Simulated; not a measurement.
**AlH2− (singlet): correlated methods under varied settings at a displaced geometry (v1)**

Aim: run AlH2− (singlet) at one geometry under a spread of methods and options, and see what each costs and gives.

Computed with an electronic-structure code, Gaussian basis. Level: the settings change from run to run.

9 further runs of the same task are left out: 4 that didn't finish, 5 set aside as unsound or not needed.

## Step 1: What is computed

The geometry is a PBE0/def2-TZVPD stationary point (not a proven minimum) with its atoms shifted at random (size 0.040 Å).

3 atoms, charge -1, spin multiplicity 1.

Atoms are counted from 1 here; the program's logs count them from 0.

Bond lengths: Al1–H2 1.694 Å, Al1–H3 1.689 Å. Angles: H2–Al1–H3 91.5°.

Coordinates:

```
Al   -0.0016   -0.0820    0.0023
H    -0.0024    1.0677   -1.2418
H     0.0455    1.1270    1.1814
```

## Step 2: CCSD on UHF/def2-mTZVP

The input, in.yaml:

```yaml
crystal:
  periodic: [false, false, false]
  atoms:
    - {symbol: Al, position_ang: [-0.001609, -0.081988, 0.002257]}
    - {symbol: H, position_ang: [-0.002442, 1.067710, -1.241777]}
    - {symbol: H, position_ang: [0.045522, 1.127021, 1.181370]}
basis:
  gaussian: {orbitals: def2-mTZVP}
total_charge: -1
magnetization: {spin_polarized: true, initial_magnetization: 0}
correlation: {method: ccsd, electrons: outside_noble_gas}
scf: {lower_state_search: off}
output: {forces: true}
```

The run is started by

```console
dft run in.yaml --threads 1 --pin off --events-out ev --progress --plain --max-ram 2393MiB
```

What it wrote:

```text
Functional definition: HF
  name "HF"
  cite "Fock, Z. Phys. 61, 126 (1930) doi:10.1007/BF01340294"
  parent pbe
  exchange = exact_x
  correlation = 0
these checks for a lower state are left out or cut short: starts, cluster_reference, orbital_swaps, neighbouring_geometries, increment
266 factors; integrals over basis functions are off by at most 5.6e-4 eV
mean field evaluation 1: about -6612.5254 eV, gradient 5.4e0 eV
mean field evaluation 2: about -6612.5260 eV, gradient 5.4e0 eV
mean field evaluation 4: about -6612.9268 eV, gradient 5.1e-1 eV
mean field evaluation 8: about -6612.9311 eV, gradient 2.9e-6 eV
mean field evaluation 16: about -6612.9838 eV, gradient 6.3e-3 eV
mean field -6612.98396889 eV, -243.0226784151 hartree, gradient 1.5e-6 eV, S^2 0.341694; 1 other end points of the search recorded, 0 dependent functions left out
5 core orbitals not correlated: weight in the atoms' cores, before any rotation towards them, 1.000 or more for the frozen orbitals, at most 0.000 for the correlated occupied ones
reference -6612.98396889 eV, -243.0226784151 hartree; 3, 3 occupied and 20, 20 virtual orbitals, 266 factors
second order -1.30633777 eV of doubles, -0.00000000 eV of singles
cycle   1  -1.63336422 eV  change   -3.3e-1 eV  update   6.2e-2
cycle   2  -1.82247803 eV  change   -1.9e-1 eV  update   3.6e-2
cycle   3  -1.85165736 eV  change   -2.9e-2 eV  update   2.5e-2
cycle   4  -1.89426278 eV  change   -4.3e-2 eV  update   2.0e-2
cycle   5  -1.93002325 eV  change   -3.6e-2 eV  update   1.4e-2
cycle   6  -1.93292833 eV  change   -2.9e-3 eV  update   7.0e-3
cycle   7  -1.94068470 eV  change   -7.8e-3 eV  update   2.6e-3
cycle   8  -1.93933476 eV  change    1.3e-3 eV  update   1.6e-3
cycle   9  -1.93850502 eV  change    8.3e-4 eV  update   3.8e-4
cycle  10  -1.93854832 eV  change   -4.3e-5 eV  update   8.4e-5
cycle  11  -1.93857344 eV  change   -2.5e-5 eV  update   2.6e-5
cycle  12  -1.93856816 eV  change    5.3e-6 eV  update   9.2e-6
cycle  13  -1.93856580 eV  change    2.4e-6 eV  update   2.8e-6
cycle  14  -1.93856848 eV  change   -2.7e-6 eV  update   9.5e-7
cycle  15  -1.93856833 eV  change    1.5e-7 eV  update   3.2e-7
the calculation of the forces begins
Total energy: -6614.92253722 eV, -243.0939194872 hartree
Atom 0 at    -0.001609    -0.081988     0.002257 Å, force    -0.004158    -0.185843    -0.021317 eV/Å
Atom 1 at    -0.002442     1.067710    -1.241777 Å, force    -0.002415     0.074821    -0.203272 eV/Å
Atom 2 at     0.045522     1.127021     1.181370 Å, force     0.006573     0.111022     0.224589 eV/Å
Dipole moment:     0.000892     0.042545     0.001794 e Å
Checks for a lower state left out: starts, cluster_reference, orbital_swaps, neighbouring_geometries, increment
```

Wall time 3.9 s (1 thread of Intel Xeon at 2.50GHz, shared host).

From the report: ⟨S²⟩ of the determinant 0.342 (pure singlet: 0.00); correlation -1.9386 eV; T1 0.104; largest double amplitude 0.13.

## Step 3: CCSD(T)/x2c-TZVPPall

The input, in.yaml:

```yaml
crystal:
  periodic: [false, false, false]
  atoms:
    - {symbol: Al, position_ang: [-0.001609, -0.081988, 0.002257]}
    - {symbol: H, position_ang: [-0.002442, 1.067710, -1.241777]}
    - {symbol: H, position_ang: [0.045522, 1.127021, 1.181370]}
basis:
  gaussian: {orbitals: x2c-TZVPPall}
total_charge: -1
magnetization: {spin_polarized: false}
hamiltonian: {xc: {name: PBE}}
correlation: {method: ccsd_t, electrons: outside_noble_gas}
scf: {omitted_lower_state_checks: [cluster_reference]}
```

The command is unchanged.

What it wrote:

```text
Functional definition: PBE
  name "PBE"
  cite "Perdew, Burke & Ernzerhof, Phys. Rev. Lett. 77, 3865 (1996) doi:10.1103/PhysRevLett.77.3865"
  parent pbe
  parameter kappa = 0.804
  parameter beta = 0.06672455060314922
  exchange = pbe_x(kappa = kappa, mu = beta*pi^2/3)
  correlation = pbe_c(beta = beta)
these checks for a lower state are left out or cut short: cluster_reference
394 factors; integrals over basis functions are off by at most 1.0e-3 eV
mean field evaluation 1: about -6636.1883 eV, gradient 1.1e1 eV
mean field evaluation 2: about -6636.1788 eV, gradient 1.1e1 eV
mean field evaluation 4: about -6636.6304 eV, gradient 1.4e0 eV
mean field evaluation 8: about -6636.6387 eV, gradient 9.1e-3 eV
mean field evaluation 16: about -6636.6387 eV, gradient 2.8e-6 eV
mean field -6636.63865272 eV, -243.8919720124 hartree, gradient 1.3e-6 eV, S^2 0.000000; 1 other end points of the search recorded, 0 dependent functions left out
5 core orbitals not correlated: weight in the atoms' cores, before any rotation towards them, 1.000 or more for the frozen orbitals, at most 0.000 for the correlated occupied ones
reference -6624.58762636 eV, -243.4491049621 hartree; 3, 3 occupied and 62, 62 virtual orbitals, 394 factors
second order -2.73833585 eV of doubles, -0.15259503 eV of singles
cycle   1  -3.31626813 eV  change   -4.3e-1 eV  update   6.5e-2
cycle   2  -3.51877201 eV  change   -2.0e-1 eV  update   2.7e-2
cycle   3  -3.53325487 eV  change   -1.4e-2 eV  update   1.0e-2
cycle   4  -3.53591596 eV  change   -2.7e-3 eV  update   4.9e-3
cycle   5  -3.53491937 eV  change    1.0e-3 eV  update   1.5e-3
cycle   6  -3.53491978 eV  change   -4.1e-7 eV  update   4.3e-4
cycle   7  -3.53514618 eV  change   -2.3e-4 eV  update   1.4e-4
cycle   8  -3.53514154 eV  change    4.6e-6 eV  update   3.7e-5
cycle   9  -3.53512752 eV  change    1.4e-5 eV  update   9.9e-6
cycle  10  -3.53513050 eV  change   -3.0e-6 eV  update   3.3e-6
perturbative correction -0.09505963 eV, -0.0034933769 hartree
Total energy: -6628.21781649 eV, -243.5825119887 hartree
Relativity: scalar
Checks for a lower state left out: cluster_reference
```

It took 5.5 s on 1 thread of Intel Xeon at 2.50GHz, shared host.

From the report: correlation -3.6302 eV; T1 0.023; largest double amplitude 0.11. The orbitals are Kohn-Sham ones, so correlation energy and T1 don't compare with those on Hartree-Fock orbitals.

## Step 4: BCCD(T) on UHF/def2-SVP

The input, in.yaml:

```yaml
crystal:
  periodic: [false, false, false]
  atoms:
    - {symbol: Al, position_ang: [-0.001609, -0.081988, 0.002257]}
    - {symbol: H, position_ang: [-0.002442, 1.067710, -1.241777]}
    - {symbol: H, position_ang: [0.045522, 1.127021, 1.181370]}
basis:
  gaussian: {orbitals: def2-SVP}
total_charge: -1
magnetization: {spin_polarized: true, initial_magnetization: 0}
correlation: {method: bccd_t, electrons: all}
scf: {lower_state_search: off}
output: {forces: true}
```

Same command.

What it wrote:

```text
Functional definition: HF
  name "HF"
  cite "Fock, Z. Phys. 61, 126 (1930) doi:10.1007/BF01340294"
  parent pbe
  exchange = exact_x
  correlation = 0
these checks for a lower state are left out or cut short: starts, cluster_reference, orbital_swaps, neighbouring_geometries, increment
264 factors; integrals over basis functions are off by at most 9.0e-4 eV
mean field evaluation 1: about -6610.3496 eV, gradient 5.4e0 eV
mean field evaluation 2: about -6610.3507 eV, gradient 5.4e0 eV
mean field evaluation 4: about -6610.7296 eV, gradient 3.2e-1 eV
mean field evaluation 8: about -6610.7317 eV, gradient 2.3e-6 eV
mean field evaluation 16: about -6610.8183 eV, gradient 1.1e-3 eV
mean field -6610.81839874 eV, -242.9430951800 hartree, gradient 2.4e-6 eV, S^2 0.410592; 1 other end points of the search recorded, 0 dependent functions left out
reference -6610.81839874 eV, -242.9430951800 hartree; 8, 8 occupied and 20, 20 virtual orbitals, 264 factors
second order -2.03445344 eV of doubles, -0.00000000 eV of singles
cycle   1  -2.45212438 eV  change   -4.2e-1 eV  update   6.3e-2
cycle   2  -2.65019819 eV  change   -2.0e-1 eV  update   3.8e-2
cycle   3  -2.69788523 eV  change   -4.8e-2 eV  update   3.0e-2
cycle   4  -2.78420530 eV  change   -8.6e-2 eV  update   2.5e-2
cycle   5  -2.78882157 eV  change   -4.6e-3 eV  update   2.0e-2
cycle   6  -2.82456929 eV  change   -3.6e-2 eV  update   1.5e-2
cycle   7  -2.77227969 eV  change    5.2e-2 eV  update   9.4e-3
cycle   8  -2.82356311 eV  change   -5.1e-2 eV  update   5.0e-3
cycle   9  -2.78647892 eV  change    3.7e-2 eV  update   5.3e-3
cycle  10  -2.79119076 eV  change   -4.7e-3 eV  update   7.0e-4
cycle  11  -2.79031556 eV  change    8.8e-4 eV  update   2.8e-4
cycle  12  -2.78971162 eV  change    6.0e-4 eV  update   1.1e-4
cycle  13  -2.78975819 eV  change   -4.7e-5 eV  update   2.2e-5
cycle  14  -2.78971785 eV  change    4.0e-5 eV  update   1.1e-5
cycle  15  -2.78971220 eV  change    5.6e-6 eV  update   3.2e-6
cycle  16  -2.78971206 eV  change    1.4e-7 eV  update   1.3e-6
cycle  17  -2.78971290 eV  change   -8.5e-7 eV  update   4.2e-7
perturbative correction -0.05709225 eV, -0.0020981015 hartree
the calculation of the forces begins
Total energy: -6613.66520389 eV, -243.0477133398 hartree
Atom 0 at    -0.001609    -0.081988     0.002257 Å, force     0.002787     0.167923    -0.030974 eV/Å
Atom 1 at    -0.002442     1.067710    -1.241777 Å, force    -0.002315    -0.097607    -0.018002 eV/Å
Atom 2 at     0.045522     1.127021     1.181370 Å, force    -0.000472    -0.070316     0.048975 eV/Å
Dipole moment:     0.001519     0.074573     0.000832 e Å
Checks for a lower state left out: starts, cluster_reference, orbital_swaps, neighbouring_geometries, increment
```

Run time: 7.5 s. Hardware: 1 thread of Intel Xeon at 2.50GHz, shared host.

From the report: ⟨S²⟩ of the determinant 0.411 (pure singlet: 0.00); correlation -2.8468 eV; largest double amplitude 0.13.

## Step 5: CISD/def2-mTZVP

The input, in.yaml:

```yaml
crystal:
  periodic: [false, false, false]
  atoms:
    - {symbol: Al, position_ang: [-0.001609, -0.081988, 0.002257]}
    - {symbol: H, position_ang: [-0.002442, 1.067710, -1.241777]}
    - {symbol: H, position_ang: [0.045522, 1.127021, 1.181370]}
basis:
  gaussian: {orbitals: def2-mTZVP}
total_charge: -1
correlation: {active_space: {ras: {orbitals: [8, 0, 20], electrons: 16, max_holes: 2, max_particles: 2}, fixed_orbitals: true}}
output: {forces: true}
```

Launched as before.

What it wrote:

```text
Functional definition: HF
  name "HF"
  cite "Fock, Z. Phys. 61, 126 (1930) doi:10.1007/BF01340294"
  parent pbe
  exchange = exact_x
  correlation = 0
266 factors; integrals over basis functions are off by at most 5.6e-4 eV
mean field evaluation 1: about -6612.5254 eV, gradient 7.6e0 eV
mean field evaluation 2: about -6612.5260 eV, gradient 7.6e0 eV
mean field evaluation 4: about -6612.9268 eV, gradient 7.2e-1 eV
mean field evaluation 8: about -6612.9311 eV, gradient 1.2e-5 eV
mean field -6612.93112684 eV, -243.0207365058 hartree, gradient 2.3e-6 eV, S^2 0.000000; 0 other end points of the search recorded, 0 dependent functions left out
reference -6612.93112684 eV, -243.0207365058 hartree; 8, 8 occupied and 20, 20 virtual orbitals, 266 factors
state -6616.71104433 eV, -243.1596459113 hartree
the calculation of the forces begins
Total energy: -6616.71104433 eV, -243.1596459113 hartree
Atom 0 at    -0.001609    -0.081988     0.002257 Å, force    -0.002981    -0.125811    -0.023041 eV/Å
Atom 1 at    -0.002442     1.067710    -1.241777 Å, force    -0.002521     0.045367    -0.178029 eV/Å
Atom 2 at     0.045522     1.127021     1.181370 Å, force     0.005503     0.080445     0.201070 eV/Å
Dipole moment:     0.000918     0.043722     0.001879 e Å
```

It took 3.9 s on 1 thread of Intel Xeon at 2.50GHz, shared host.

From the report: 20,701 determinants.

(Continued in part 2 of 2.)
